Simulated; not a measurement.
# H₃O (doublet): correlated methods under varied settings at distance O1–H3 along a hydrogen transfer = 1.154 Å

What do other methods and options give for H₃O (doublet) at this geometry, and how long do they take?

Program: an electronic-structure code, Gaussian basis. Level of theory: the settings change from run to run. These are calculated values, not measurements.

8 further runs of the same task are left out: 1 for a mislabelled method, 7 that didn't finish.

## 1. The system

The geometry derives from fragments relaxed apart (PBE0/def2-TZVP) and kept rigid, so it is no stationary point. A hydrogen atom is moved between rigid fragments.

4 atoms, charge 0, spin multiplicity 2.

Atoms are counted from 1 here; the program's logs count them from 0.

Bond lengths: O1–H2 0.960 Å, O1–H3 1.154 Å, H3–H4 0.777 Å. Angles: H2–O1–H3 105.1°, O1–H3–H4 180.0°.

## 2. NEVPT4(SD)(1,8)/6-31G

Input file in.yaml:

```yaml
crystal:
  periodic: [false, false, false]
  atoms:
    - {symbol: O, position_ang: [-0.150248, -0.049094, 0.000000]}
    - {symbol: H, position_ang: [-0.399558, 0.877481, 0.000000]}
    - {symbol: H, position_ang: [1.003752, -0.049094, 0.000000]}
    - {symbol: H, position_ang: [1.780752, -0.049094, 0.000000]}
basis:
  gaussian: {orbitals: 6-31G}
magnetization: {spin_polarized: false, initial_magnetization: 1}
correlation: {method: fic_nevpt4_sd, electrons: outside_noble_gas, active_space: {window: {electrons: 1, orbitals: 8}, states: [{multiplicity: 2, weights: [1, 1]}], root: 1}}
```

Started as:

```bash
> dft run in.yaml --threads 1 --pin off --events-out ev --progress --plain --max-ram 2393MiB
```

Log:

```text
Functional definition: HF
  name "HF"
  cite "Fock, Z. Phys. 61, 126 (1930) doi:10.1007/BF01340294"
  parent pbe
  exchange = exact_x
  correlation = 0
268 factors; integrals over basis functions are off by at most 4.1e-8 eV
mean field evaluation 1: about -2078.0347 eV, gradient 2.4e1 eV
mean field evaluation 2: about -2078.0371 eV, gradient 2.5e1 eV
mean field evaluation 4: about -2079.6442 eV, gradient 1.5e0 eV
mean field evaluation 8: about -2079.7060 eV, gradient 1.8e-1 eV
mean field evaluation 16: about -2078.5190 eV, gradient 5.4e-1 eV
mean field evaluation 32: about -2078.9362 eV, gradient 5.9e0 eV
mean field -2079.70690744 eV, -76.4278191725 hartree, gradient 1.3e-6 eV, S^2 0.750000; 6 other end points of the search recorded, 0 dependent functions left out
reference -2079.70690744 eV, -76.4278191725 hartree; 6, 5 occupied and 9, 10 virtual orbitals, 268 factors
state -2079.46493796 eV, -76.4189269581 hartree
state -2069.97089084 eV, -76.0700271618 hartree
state -2079.46493796 eV, -76.4189269581 hartree; corrected -2083.63914460 eV, -76.5723262229 hartree
state -2069.97089084 eV, -76.0700271618 hartree; corrected -2074.09820740 eV, -76.2217032476 hartree
WARN: 6 active orbitals are nearly empty or full. The corrections depend on them more than the energy does, and are more stable in an active space without them
Total energy: -2074.09820740 eV, -76.2217032476 hartree
```

Run time: 1.5 s. Hardware: 1 thread of Intel Xeon Platinum 8488C, shared host.

From the report: 7 determinants; active occupations (of the averaged states) 0.50, 0.50, 0.00, 0.00, 0.00, 0.00, 0.00, 0.00. 

## 3. CISDT/6-31G

in.yaml, as its differences from that of step 2:

```diff
@@ -10,2 +10,3 @@
 magnetization: {spin_polarized: false, initial_magnetization: 1}
-correlation: {method: fic_nevpt4_sd, electrons: outside_noble_gas, active_space: {window: {electrons: 1, orbitals: 8}, states: [{multiplicity: 2, weights: [1, 1]}], root: 1}}
+correlation: {active_space: {ras: {orbitals: [4, 1, 9], electrons: 9, max_holes: 3, max_particles: 3}, fixed_orbitals: true}}
+scf: {lower_state_search: light}
```

Same command.

Log:

```text
Functional definition: HF
  name "HF"
  cite "Fock, Z. Phys. 61, 126 (1930) doi:10.1007/BF01340294"
  parent pbe
  exchange = exact_x
  correlation = 0
171 factors; integrals over basis functions are off by at most 9.1e-4 eV
mean field evaluation 1: about -2078.0347 eV, gradient 2.4e1 eV
mean field evaluation 2: about -2078.0371 eV, gradient 2.5e1 eV
mean field evaluation 4: about -2079.6441 eV, gradient 1.5e0 eV
mean field evaluation 8: about -2079.7060 eV, gradient 1.8e-1 eV
mean field evaluation 16: about -2078.5190 eV, gradient 5.4e-1 eV
mean field evaluation 32: about -2078.9362 eV, gradient 5.9e0 eV
mean field -2079.70686731 eV, -76.4278176978 hartree, gradient 1.3e-6 eV, S^2 0.750000; 6 other end points of the search recorded, 0 dependent functions left out
reference -2079.70686731 eV, -76.4278176978 hartree; 6, 5 occupied and 9, 10 virtual orbitals, 171 factors
state -2083.68578544 eV, -76.5740402420 hartree
Total energy: -2083.68578544 eV, -76.5740402420 hartree
```

Wall time 1.1 s (1 thread of Intel Xeon Platinum 8488C, shared host).

From the report: 21,048 determinants.

## 4. MRCISD+Q(5,7)/6-31G

in.yaml, as its differences from that of step 3:

```diff
@@ -10,3 +10,2 @@
 magnetization: {spin_polarized: false, initial_magnetization: 1}
-correlation: {active_space: {ras: {orbitals: [4, 1, 9], electrons: 9, max_holes: 3, max_particles: 3}, fixed_orbitals: true}}
-scf: {lower_state_search: light}
+correlation: {method: fic_mrcisd_q, electrons: valence, active_space: {window: {electrons: 5, orbitals: 7}, states: [{multiplicity: 2, weights: [1, 1, 1]}]}}
```

Same command.

Log, shortened:

```text
Functional definition: HF
  name "HF"
  cite "Fock, Z. Phys. 61, 126 (1930) doi:10.1007/BF01340294"
  parent pbe
[...]
268 factors; integrals over basis functions are off by at most 4.1e-8 eV
[...]
mean field -2079.70690744 eV, -76.4278191725 hartree, gradient 1.3e-6 eV, S^2 0.750000; 6 other end points of the search recorded, 0 dependent functions left out
reference -2079.70690744 eV, -76.4278191725 hartree; 6, 5 occupied and 9, 10 virtual orbitals, 268 factors
state -2081.18189629 eV, -76.4820240130 hartree
state -2079.98891373 eV, -76.4381827124 hartree
state -2076.20196398 eV, -76.2990148759 hartree
contracted CI cycle   1: correlation 0.00000000 eV, 0.0000000000 hartree, residual 1.33e1 eV
contracted CI cycle   2: correlation -2.21248698 eV, -0.0813073970 hartree, residual 3.43e0 eV
contracted CI cycle   3: correlation -2.41551368 eV, -0.0887684904 hartree, residual 1.29e0 eV
[...]
contracted CI cycle   3: correlation -2.25924681 eV, -0.0830257890 hartree, residual 1.55e0 eV
contracted CI cycle   4: correlation -2.31456743 eV, -0.0850587843 hartree, residual 8.43e-1 eV
contracted CI cycle   5: correlation -2.32775036 eV, -0.0855432478 hartree, residual 3.88e-1 eV
contracted CI cycle   6: correlation -2.33006826 eV, -0.0856284292 hartree, residual 1.66e-1 eV
contracted CI cycle   7: correlation -2.33046995 eV, -0.0856431909 hartree, residual 6.06e-2 eV
contracted CI cycle   8: correlation -2.33052196 eV, -0.0856451023 hartree, residual 1.94e-2 eV
contracted CI cycle   9: correlation -2.33052725 eV, -0.0856452966 hartree, residual 6.10e-3 eV
contracted CI cycle  10: correlation -2.33052778 eV, -0.0856453162 hartree, residual 1.96e-3 eV
contracted CI cycle  11: correlation -2.33052784 eV, -0.0856453184 hartree, residual 6.63e-4 eV
state -2076.20196398 eV, -76.2990148759 hartree; corrected -2078.76797733 eV, -76.3933141274 hartree
Total energy: -2081.47105519 eV, -76.4926504063 hartree
```

Wall time 7 s (1 thread of Intel Xeon Platinum 8488C, shared host).

From the report: 365 determinants; active occupations (of the averaged states) 1.65, 1.65, 1.65, 0.01, 0.01, 0.01, 0.00.

## 5. MRCISD+Q(1,5)/6-31G*

Input file in.yaml:

```yaml
crystal:
  periodic: [false, false, false]
  atoms:
    - {symbol: O, position_ang: [-0.150248, -0.049094, 0.000000]}
    - {symbol: H, position_ang: [-0.399558, 0.877481, 0.000000]}
    - {symbol: H, position_ang: [1.003752, -0.049094, 0.000000]}
    - {symbol: H, position_ang: [1.780752, -0.049094, 0.000000]}
basis:
  gaussian: {orbitals: "6-31G*"}
magnetization: {spin_polarized: false, initial_magnetization: 1}
correlation: {method: fic_mrcisd_q, electrons: valence, active_space: {window: {electrons: 1, orbitals: 5}, states: [{multiplicity: 2, weights: [1, 0.5]}]}}
```

Same command.

Log, shortened:

```text
Functional definition: HF
  name "HF"
  cite "Fock, Z. Phys. 61, 126 (1930) doi:10.1007/BF01340294"
  parent pbe
[...]
348 factors; integrals over basis functions are off by at most 9.6e-8 eV
[...]
mean field -2080.20819047 eV, -76.4462409839 hartree, gradient 1.5e-6 eV, S^2 0.750000; 4 other end points of the search recorded, 0 dependent functions left out
reference -2080.20819047 eV, -76.4462409839 hartree; 6, 5 occupied and 15, 16 virtual orbitals, 348 factors
state -2080.10095582 eV, -76.4423001833 hartree
state -2070.11089067 eV, -76.0751720606 hartree
contracted CI cycle   1: correlation 0.00000000 eV, 0.0000000000 hartree, residual 2.38e1 eV
contracted CI cycle   2: correlation -5.26188415 eV, -0.1933706760 hartree, residual 4.07e0 eV
contracted CI cycle   3: correlation -5.49605073 eV, -0.2019761392 hartree, residual 1.17e0 eV
contracted CI cycle   4: correlation -5.51847958 eV, -0.2028003839 hartree, residual 3.24e-1 eV
contracted CI cycle   5: correlation -5.52089925 eV, -0.2028893052 hartree, residual 1.30e-1 eV
[...]
contracted CI cycle  73: correlation -5.59345933 eV, -0.2055558389 hartree, residual 3.85e-5 eV
contracted CI cycle  74: correlation -5.59345933 eV, -0.2055558392 hartree, residual 4.00e-3 eV
contracted CI cycle  75: correlation -5.59345933 eV, -0.2055558389 hartree, residual 3.24e-5 eV
contracted CI cycle  76: correlation -5.59345933 eV, -0.2055558389 hartree, residual 1.08e-5 eV
contracted CI cycle  77: correlation -5.59345933 eV, -0.2055558389 hartree, residual 3.91e-6 eV
contracted CI cycle  78: correlation -5.59345933 eV, -0.2055558389 hartree, residual 2.03e-6 eV
state -2070.11089067 eV, -76.0751720606 hartree; corrected -2082.11825834 eV, -76.5164346836 hartree
WARN: 3 active orbitals are nearly empty or full. The corrections depend on them more than the energy does, and are more stable in an active space without them
WARN: the results are in doubt because the state at -2070.11089067 eV, -76.0751720606 hartree has the weight 0.47 in contracted CI; more orbitals belong in the active space
Total energy: -2084.71819875 eV, -76.6119807313 hartree
In doubt: the state at -2070.11089067 eV, -76.0751720606 hartree has the weight 0.47 in contracted CI; more orbitals belong in the active space
```

It took 2.2 s on 1 thread of Intel Xeon Platinum 8488C, shared host.

From the report: 5 determinants; active occupations (of the averaged states) 0.67, 0.33, 0.00, 0.00, 0.00. Mind the lines of doubt at the end of the log.

## 6. NEVPT2(5,7)/6-31G

Input file in.yaml:

```yaml
crystal:
  periodic: [false, false, false]
  atoms:
    - {symbol: O, position_ang: [-0.150248, -0.049094, 0.000000]}
    - {symbol: H, position_ang: [-0.399558, 0.877481, 0.000000]}
    - {symbol: H, position_ang: [1.003752, -0.049094, 0.000000]}
    - {symbol: H, position_ang: [1.780752, -0.049094, 0.000000]}
basis:
  gaussian: {orbitals: 6-31G}
magnetization: {spin_polarized: false, initial_magnetization: 1}
correlation: {method: sc_nevpt2, electrons: all, active_space: {window: {electrons: 5, orbitals: 7}, states: [{multiplicity: 2, weights: [1, 0.5, 1]}, {multiplicity: 4, weights: [1]}]}}
scf: {lower_state_search: off}
output: {forces: true}
```

Launched as before.

Log, shortened:

```text
Functional definition: HF
  name "HF"
  cite "Fock, Z. Phys. 61, 126 (1930) doi:10.1007/BF01340294"
  parent pbe
[...]
268 factors; integrals over basis functions are off by at most 4.1e-8 eV
[...]
mean field -2079.70690744 eV, -76.4278191725 hartree, gradient 1.3e-6 eV, S^2 0.750000; 0 other end points of the search recorded, 0 dependent functions left out
reference -2079.70690744 eV, -76.4278191725 hartree; 6, 5 occupied and 9, 10 virtual orbitals, 268 factors
state -2081.13980341 eV, -76.4804771282 hartree
state -2079.80089518 eV, -76.4312731581 hartree
state -2076.14808146 eV, -76.2970347299 hartree
state -2081.13980341 eV, -76.4804771282 hartree; corrected -2083.21370432 eV, -76.5566915807 hartree
state -2079.80089518 eV, -76.4312731581 hartree; corrected -2081.49987717 eV, -76.4937095949 hartree
state -2076.14808146 eV, -76.2970347299 hartree; corrected -2078.01183520 eV, -76.3655264167 hartree
state -2072.61353755 eV, -76.1671426370 hartree
state -2072.61353755 eV, -76.1671426370 hartree; corrected -2074.69268632 eV, -76.2435499449 hartree
[...]
Total energy: -2079.04804698 eV, -76.4036064971 hartree
Atom 0 at    -0.150248    -0.049094     0.000000 Å, force    -1.193812    -3.068506     0.000000 eV/Å
Atom 1 at    -0.399558     0.877481     0.000000 Å, force    -2.116888     3.897058    -0.000000 eV/Å
Atom 2 at     1.003752    -0.049094     0.000000 Å, force    -0.407752    -0.785139    -0.000000 eV/Å
Atom 3 at     1.780752    -0.049094     0.000000 Å, force     3.718452    -0.043413     0.000000 eV/Å
Dipole moment:     0.025240     0.153377     0.000000 e Å
Checks for a lower state left out: stability, starts, cluster_reference, orbital_swaps, neighbouring_geometries, increment
```

Wall time 4.1 s (1 thread of Intel Xeon Platinum 8488C, shared host).

From the report: 365 determinants; active occupations (of the averaged states) 1.70, 1.56, 1.42, 0.29, 0.01, 0.01, 0.01.

## 7. CCSDT on ROHF/def2-SVP

Input file in.yaml:

```yaml
crystal:
  periodic: [false, false, false]
  atoms:
    - {symbol: O, position_ang: [-0.150248, -0.049094, 0.000000]}
    - {symbol: H, position_ang: [-0.399558, 0.877481, 0.000000]}
    - {symbol: H, position_ang: [1.003752, -0.049094, 0.000000]}
    - {symbol: H, position_ang: [1.780752, -0.049094, 0.000000]}
basis:
  gaussian: {orbitals: def2-SVP, point_charges: [{charge: -0.50, position_ang: [6.213, -0.676, 0.766]}]}
magnetization: {spin_polarized: false, initial_magnetization: 1}
correlation: {method: ccsdt, electrons: outside_noble_gas}
output: {forces: true}
```

The command is unchanged.

Log, shortened:

```text
Functional definition: HF
  name "HF"
  cite "Fock, Z. Phys. 61, 126 (1930) doi:10.1007/BF01340294"
  parent pbe
[...]
465 factors; integrals over basis functions are off by at most 1.8e-7 eV
[...]
mean field -2078.80794322 eV, -76.3947828468 hartree, gradient 1.2e-6 eV, S^2 0.750000; 3 other end points of the search recorded, 0 dependent functions left out
[...]
determinant -2078.80794322 eV, -76.3947828468 hartree, with singles and doubles -2085.15142947 eV, -76.6279016666 hartree
determinant -2077.42729762 eV, -76.3440450568 hartree, with singles and doubles -2083.11561073 eV, -76.5530867079 hartree
1 core orbitals not correlated: weight in the atoms' cores, before any rotation towards them, 1.000 or more for the frozen orbitals, at most 0.000 for the correlated occupied ones
reference -2078.80794322 eV, -76.3947828468 hartree; 5, 4 occupied and 23, 24 virtual orbitals, 465 factors
second order -5.76134222 eV of doubles, -0.18741630 eV of singles
cycle   1  -6.14005082 eV  change   -1.9e-1 eV  update   5.7e-2
[...]
cycle  15  -6.45747656 eV  change   -3.1e-7 eV  update   6.1e-7
[...]
Total energy: -2085.26541978 eV, -76.6320907334 hartree
Atom 0 at    -0.150248    -0.049094     0.000000 Å, force    -1.271585    -0.998911    -0.010080 eV/Å
Atom 1 at    -0.399558     0.877481     0.000000 Å, force     0.302173     0.765141     0.005441 eV/Å
Atom 2 at     1.003752    -0.049094     0.000000 Å, force    -2.814540     0.016793     0.004737 eV/Å
Atom 3 at     1.780752    -0.049094     0.000000 Å, force     3.793056     0.208384     0.002359 eV/Å
Dipole moment:     0.132271     0.321855     0.000998 e Å
```

Wall time 20 s (1 thread of Intel Xeon Platinum 8488C, shared host); peak memory 0.35 GiB.

From the report: correlation -6.4575 eV; T1 0.024; largest double amplitude 0.06.

## 8. CISD/def2-TZVP

Input file in.yaml:

```yaml
crystal:
  periodic: [false, false, false]
  atoms:
    - {symbol: O, position_ang: [-0.150248, -0.049094, 0.000000]}
    - {symbol: H, position_ang: [-0.399558, 0.877481, 0.000000]}
    - {symbol: H, position_ang: [1.003752, -0.049094, 0.000000]}
    - {symbol: H, position_ang: [1.780752, -0.049094, 0.000000]}
basis:
  gaussian: {orbitals: def2-TZVP}
magnetization: {spin_polarized: false, initial_magnetization: 1}
correlation: {active_space: {ras: {orbitals: [5, 1, 43], electrons: 11, max_holes: 2, max_particles: 2}, fixed_orbitals: true}}
scf: {lower_state_search: off}
```

The command is unchanged.

Log:

```text
Functional definition: HF
  name "HF"
  cite "Fock, Z. Phys. 61, 126 (1930) doi:10.1007/BF01340294"
  parent pbe
  exchange = exact_x
  correlation = 0
these checks for a lower state are left out or cut short: stability, starts, cluster_reference, orbital_swaps, neighbouring_geometries, increment
353 factors; integrals over basis functions are off by at most 1.7e-3 eV
mean field evaluation 1: about -2079.7227 eV, gradient 2.7e1 eV
mean field evaluation 2: about -2079.7230 eV, gradient 2.7e1 eV
mean field evaluation 4: about -2081.4886 eV, gradient 1.6e0 eV
mean field evaluation 8: about -2081.5213 eV, gradient 3.3e-1 eV
mean field -2081.52591354 eV, -76.4946664136 hartree, gradient 5.3e-6 eV, S^2 0.750000; 0 other end points of the search recorded, 0 dependent functions left out
reference -2081.52591354 eV, -76.4946664136 hartree; 6, 5 occupied and 43, 44 virtual orbitals, 353 factors
state -2089.32759789 eV, -76.7813730252 hartree
Total energy: -2089.32759789 eV, -76.7813730252 hartree
Checks for a lower state left out: stability, starts, cluster_reference, orbital_swaps, neighbouring_geometries, increment
```

Run time: 5 s. Hardware: 1 thread of Intel Xeon Platinum 8488C, shared host.

From the report: 64,655 determinants.

## 9. All runs side by side

Where basis and cores are those of an earlier FCI/6-31G run (-2083.8205 eV), and the state is the same kind, the miss against it is given. † marks a result that the program doubts.

| level | correlated | functions | energy (eV) | from FCI (meV) | time |
| --- | --- | --- | --- | --- | --- |
| NEVPT4(SD)(1,8)/6-31G (excited root 1 of an average) † | outside noble gas | 15 | -2074.0982 |  | 1.5 s |
| CISDT/6-31G | outside noble gas | 15 | -2083.6858 | 134.7 | 1.1 s |
| MRCISD+Q(5,7)/6-31G (mean of several states) | valence | 15 | -2081.4711 |  | 7 s |
| MRCISD+Q(1,5)/6-31G* (mean of several states) † | valence | 21 | -2084.7182 |  | 2.2 s |
| NEVPT2(5,7)/6-31G (mean of several states) | all | 15 | -2079.0480 |  | 4.1 s |
| CCSDT on ROHF/def2-SVP (beside a point charge) | outside noble gas | 29 | -2085.2654 |  | 20 s |
| CISD/def2-TZVP | all | 49 | -2089.3276 |  | 5 s |

## 10. Outcome

| quantity | value |
| --- | --- |
| runs | 7 |
| quickest | CISDT/6-31G, 1.1 s |
| slowest | CCSDT on ROHF/def2-SVP (beside a point charge), 20 s |

Total energies in different bases, with other cores or another treatment of relativity can't be set against each other. CCSDT on ROHF/def2-SVP (beside a point charge) took 17 times as long as CISDT/6-31G; the jobs differ in more than the method.
